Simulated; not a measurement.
**The cluster AlCl₃: structure and electronic state**

What does the cluster AlCl₃ look like as a singlet, and where do its frontier electrons sit?

Method: RKS PBE0-D4/def2-TZVP; program: unnamed code, Gaussian basis.

The runs, in order: a search for the lowest solution at PBE0-D4/def2-SVP; a single point at PBE0-D4/def2-TZVP.

## (1) The geometry

The singlet was relaxed beforehand with B3LYP-D4/def2-TZVP. At that level it is the lowest of the isomers that a small search found.

4 atoms, charge 0, spin multiplicity 1.

Atoms are counted from 1 here; the program's logs count them from 0.

Bond lengths: Al1–Cl2 2.078 Å, Al1–Cl3 2.078 Å, Al1–Cl4 2.078 Å. Angles: Cl2–Al1–Cl3 120.0°, Cl2–Al1–Cl4 120.0°, Cl3–Al1–Cl4 120.0°.

Bonds by kind at the end (by distance):

```csv
bond,count,shortest (Å),longest (Å)
Al–Cl,3,2.078,2.078
```

## (2) Searching for the lowest solution, PBE0-D4/def2-SVP

start.molden holds the orbitals of an earlier run on this state, given as this run's starting guess.

File in.yaml:

```yaml
crystal:
  periodic: [false, false, false]
  atoms:
    - {symbol: Al, position_ang: [-0.000015, 0.000007, 0.000022]}
    - {symbol: Cl, position_ang: [-1.932212, -0.598736, 0.473846]}
    - {symbol: Cl, position_ang: [1.478150, -0.010081, 1.459970]}
    - {symbol: Cl, position_ang: [0.454078, 0.608810, -1.933828]}
basis:
  gaussian: {orbitals: def2-SVP, initial_orbitals: start.molden}
hamiltonian: {xc: pbe0, dispersion: d4}
output: {orbitals: {seedname: orbitals}}
```

The run is started by

```console
dft run in.yaml --threads 2 --pin off --events-out ev --progress --plain --max-ram 4352MiB
```

The program printed:

```text
Functional definition: PBE0
  name "PBE0"
  cite "Adamo & Barone, J. Chem. Phys. 110, 6158 (1999) doi:10.1063/1.478522"
  cite "Perdew, Burke & Ernzerhof, Phys. Rev. Lett. 77, 3865 (1996) doi:10.1103/PhysRevLett.77.3865"
  parent pbe
  parameter a = 0.25
  parameter kappa = 0.804
  parameter beta = 0.06672455060314922
  exchange = (1 - a)*pbe_x(kappa = kappa, mu = beta*pi^2/3) + a*exact_x
  correlation = pbe_c(beta = beta)
632 factors; integrals over basis functions are off by at most 7.3e-4 eV
mean field evaluation 1: about -44123.3755 eV, gradient 5.8e1 eV
mean field evaluation 2: about -44138.2934 eV, gradient 1.6e1 eV
mean field evaluation 4: about -44141.3079 eV, gradient 2.0e-1 eV
mean field evaluation 8: about -44141.3952 eV, gradient 1.8e-5 eV
mean field evaluation 16: about -44141.3952 eV, gradient 5.5e-2 eV
mean field -44141.39518058 eV, -1622.1663527742 hartree, gradient 4.2e-5 eV, S^2 0.000000; 1 other end points of the search recorded, 0 dependent functions left out
reference -44141.39520460 eV, -1622.1663536568 hartree; 32, 32 occupied and 40, 40 virtual orbitals, 632 factors
Total energy: -44141.51619704 eV, -1622.1708000470 hartree
```

It took 1.4 s on 2 threads of Arm Neoverse V2, shared host.

HOMO -9.25 eV, LUMO -1.15 eV.

## (3) Single point, PBE0-D4/def2-TZVP

Changes to in.yaml since step 2:

```diff
@@ -8,4 +8,5 @@
 basis:
-  gaussian: {orbitals: def2-SVP, initial_orbitals: start.molden}
+  gaussian: {orbitals: def2-TZVP, initial_orbitals: start.molden}
 hamiltonian: {xc: pbe0, dispersion: d4}
+scf: {omitted_lower_state_checks: [starts]}
 output: {orbitals: {seedname: orbitals}}
```

Same command.

The program printed:

```text
Functional definition: PBE0
  name "PBE0"
  cite "Adamo & Barone, J. Chem. Phys. 110, 6158 (1999) doi:10.1063/1.478522"
  cite "Perdew, Burke & Ernzerhof, Phys. Rev. Lett. 77, 3865 (1996) doi:10.1103/PhysRevLett.77.3865"
  parent pbe
  parameter a = 0.25
  parameter kappa = 0.804
  parameter beta = 0.06672455060314922
  exchange = (1 - a)*pbe_x(kappa = kappa, mu = beta*pi^2/3) + a*exact_x
  correlation = pbe_c(beta = beta)
these checks for a lower state are left out or cut short: starts
1083 factors; their error is unknown
mean field evaluation 1: about -44153.9875 eV, gradient 1.7e2 eV
mean field evaluation 2: about -44156.5017 eV, gradient 3.8e0 eV
mean field evaluation 4: about -44156.6750 eV, gradient 1.3e-1 eV
mean field -44156.67505115 eV, -1622.7278776603 hartree, gradient 3.1e-5 eV, S^2 0.000000; 0 other end points of the search recorded, 0 dependent functions left out
reference -44156.67507899 eV, -1622.7278786835 hartree; 32, 32 occupied and 116, 116 virtual orbitals, 1083 factors
Total energy: -44156.79607143 eV, -1622.7323250736 hartree
Checks for a lower state left out: starts
```

Wall time 2.2 s (2 threads of Arm Neoverse V2, shared host).

HOMO -9.38 eV, LUMO -1.33 eV.

Mulliken charges, from this run's orbitals:

```
atom  value (e)
 Al1       0.60
 Cl2      -0.20
 Cl3      -0.20
 Cl4      -0.20
```

Largest Mayer bond orders: Al1–Cl2 1.25; Al1–Cl3 1.25; Al1–Cl4 1.25.

## (4) Summary of results

```
                       quantity                            value
                    point group                              D3h
                 commonest bond  Al–Cl, 3 of mean length 2.078 Å
HOMO, LUMO at PBE0-D4/def2-TZVP                  -9.38, -1.33 eV
```

**Reading.** No usable vibrations, so a minimum isn't proven. Whether this spin is the lowest isn't tested here.
